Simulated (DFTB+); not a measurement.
DFTB+ input (SCC-DFTB): The folder sk holds the Slater-Koster set scc that CP2K ships.

```
Geometry = xyzFormat {
13

C      0.72403310     1.79239507    -0.03031994
C      0.76031785     0.28052987    -0.04737150
C     -0.63355368    -0.28316512    -0.01353096
C     -0.67602212    -1.81383621    -0.02190892
H      1.72840622     2.22793654     0.06033451
H     -1.70143998    -2.20864986     0.01923879
H      0.10939338     2.26461132     0.79621000
H      0.29292530     2.20418998    -0.95768097
H     -0.13284901    -2.21272884     0.84234972
H     -0.17751014    -2.19660174    -0.91756637
H      1.29730464    -0.06782599     0.85466338
H     -1.20160135     0.07901021    -0.88680250
H     -1.26328001     0.05451668     0.86804152
}
Hamiltonian = DFTB {
  SCC = Yes
  SCCTolerance = 1e-8
  MaxSCCIterations = 300
  Charge = -1
  SlaterKosterFiles = Type2FileNames {
    Prefix = "sk/"
    Separator = ""
    Suffix = ".spl"
    LowerCaseTypeName = Yes
  }
  MaxAngularMomentum {
    C = "p"
    H = "s"
  }
  Filling = Fermi { Temperature [K] = 0 }
}
ParserOptions { ParserVersion = 14 }
```

Output:

```
|===============================================================================
|
|  DFTB+ development version
|
|  Copyright (C) 2006 - 2025  DFTB+ developers group
|
|===============================================================================
|
|  When publishing results obtained with DFTB+, please cite the following
|  reference:
|
|    Recent Developments in DFTB+, a Software Package for Efficient Atomistic
|    Quantum Mechanical Simulations, J. Phys. Chem. A 129, 5373−5390 (2025).
|    [https://doi.org/10.1021/acs.jpca.5c01146]
|
|  You should also cite additional publications crediting the parametrization
|  data you use. Please consult the documentation of the SK-files for the
|  references.
|
|===============================================================================

Reading input file 'dftb_in.hsd'
Parser version: 14

--------------------------------------------------------------------------------
Reading SK-files:
./sk/cc.spl
./sk/ch.spl
./sk/hh.spl
Done.

Processed input in HSD format written to 'dftb_pin.hsd'

Starting initialization...
--------------------------------------------------------------------------------
WARNING!
-> Dipole printed for a charged system : origin dependent quantity
Mode:                        Static calculation
Self consistent charges:     Yes
SCC-tolerance:                 0.100000E-07
Max. scc iterations:                    300
Shell resolved Hubbard:      No
Spin polarisation:           No
Nr. of up electrons:            13.000000
Nr. of down electrons:          13.000000
Periodic boundaries:         No
Electronic solver:           Relatively robust
Mixer:                       Broyden mixer
Mixing parameter:                  0.200000
Nr. of chrg. vec. in memory:            300
Max. SCC-cycles:                        300
Electronic temperature:              0.100000E-07 H      0.272114E-06 eV
Initial charges:             Set automatically (system chrg:  -0.100E+01)
Included shells:             C:  s, p
                             H:  s
Extra options:
                             Mulliken analysis

--------------------------------------------------------------------------------

***  Geometry step: 0

 iSCC Total electronic   Diff electronic      SCC error
    1   -0.10279274E+02    0.00000000E+00    0.73966943E+00
    2   -0.10287520E+02   -0.10279274E+02    0.50776460E+00
    3   -0.10294577E+02   -0.82456073E-02    0.37943995E-01
    4   -0.10294640E+02   -0.70570654E-02    0.61992181E-02
    5   -0.10294641E+02   -0.63071027E-04    0.34989513E-02
    6   -0.10294641E+02   -0.11895286E-05    0.93700561E-04
    7   -0.10294641E+02   -0.52547781E-06    0.56387055E-04
    8   -0.10294641E+02   -0.21919391E-08    0.76453040E-05
    9   -0.10294641E+02   -0.78675200E-09    0.69371025E-06
   10   -0.10294641E+02   -0.11821655E-10    0.35626940E-06
   11   -0.10294641E+02   -0.31974423E-13    0.11013245E-07
>> Charges saved for restart in charges.bin
   12   -0.10294641E+02   -0.24868996E-13    0.69288020E-09

Total Energy:                      -10.1971473738 H         -277.4785 eV
Extrapolated to 0K:                -10.1971473738 H         -277.4785 eV
Total Mermin free energy:          -10.1971473738 H         -277.4785 eV
Force related energy:              -10.1971473738 H         -277.4785 eV

 Fermi distribution function

Calculation with static geometry

********************************************************************************
 iSCC Total electronic   Diff electronic      SCC error
   12   -0.10294641E+02   -0.24868996E-13    0.69288020E-09
********************************************************************************

 Total charge:    -1.00000000

 Atomic gross charges (e)
 Atom           Charge
    1      -0.06378149
    2      -0.63615904
    3       0.02940862
    4      -0.16994393
    5      -0.02757092
    6      -0.00724505
    7      -0.05248658
    8      -0.02932509
    9       0.02612211
   10       0.02612235
   11      -0.01453606
   12      -0.02630084
   13      -0.05430407

Nr. of electrons (up):     26.00000000
Atom populations (up)
 Atom       Population
    1       4.06378149
    2       4.63615904
    3       3.97059138
    4       4.16994393
    5       1.02757092
    6       1.00724505
    7       1.05248658
    8       1.02932509
    9       0.97387789
   10       0.97387765
   11       1.01453606
   12       1.02630084
   13       1.05430407

l-shell populations (up)
 Atom Sh.   l       Population
    1   1   0       1.23742117
    1   2   1       2.82636031
    2   1   0       1.31464843
    2   2   1       3.32151062
    3   1   0       1.20573743
    3   2   1       2.76485395
    4   1   0       1.25320555
    4   2   1       2.91673839
    5   1   0       1.02757092
    6   1   0       1.00724505
    7   1   0       1.05248658
    8   1   0       1.02932509
    9   1   0       0.97387789
   10   1   0       0.97387765
   11   1   0       1.01453606
   12   1   0       1.02630084
   13   1   0       1.05430407

Orbital populations (up)
 Atom Sh.   l   m       Population  Label
    1   1   0   0       1.23742117  s
    1   2   1  -1       1.01112292  p_y
    1   2   1   0       0.91175381  p_z
    1   2   1   1       0.90348359  p_x
    2   1   0   0       1.31464843  s
    2   2   1  -1       0.89490745  p_y
    2   2   1   0       1.41940948  p_z
    2   2   1   1       1.00719368  p_x
    3   1   0   0       1.20573743  s
    3   2   1  -1       0.86810440  p_y
    3   2   1   0       0.90545712  p_z
    3   2   1   1       0.99129242  p_x
    4   1   0   0       1.25320555  s
    4   2   1  -1       1.03413548  p_y
    4   2   1   0       0.95579011  p_z
    4   2   1   1       0.92681280  p_x
    5   1   0   0       1.02757092  s
    6   1   0   0       1.00724505  s
    7   1   0   0       1.05248658  s
    8   1   0   0       1.02932509  s
    9   1   0   0       0.97387789  s
   10   1   0   0       0.97387765  s
   11   1   0   0       1.01453606  s
   12   1   0   0       1.02630084  s
   13   1   0   0       1.05430407  s

Fermi level:                         0.3077937667 H            8.3755 eV
Band energy:                        -3.6188277180 H          -98.4733 eV
TS:                                  0.0000000000 H            0.0000 eV
Band free energy (E-TS):            -3.6188277180 H          -98.4733 eV
Extrapolated E(0K):                 -3.6188277180 H          -98.4733 eV
Input / Output electrons (q):     26.0000000000     26.0000000000

Energy H0:                         -10.4492492505 H         -284.3385 eV
Energy SCC:                          0.1546078692 H            4.2071 eV
Total Electronic energy:           -10.2946413813 H         -280.1314 eV
Repulsive energy:                    0.0974940075 H            2.6529 eV
Total energy:                      -10.1971473738 H         -277.4785 eV
Extrapolated to 0:                 -10.1971473738 H         -277.4785 eV
Total Mermin free energy:          -10.1971473738 H         -277.4785 eV
Force related energy:              -10.1971473738 H         -277.4785 eV

Non-constrained calculation

SCC converged

Warning: dipole moment is not defined absolutely!
Dipole moment:   -0.77484085   -0.64443181   -0.03461434 au
Dipole moment:   -1.96944915   -1.63798240   -0.08798089 Debye
```

The dipole moment of an ion depends on the origin.
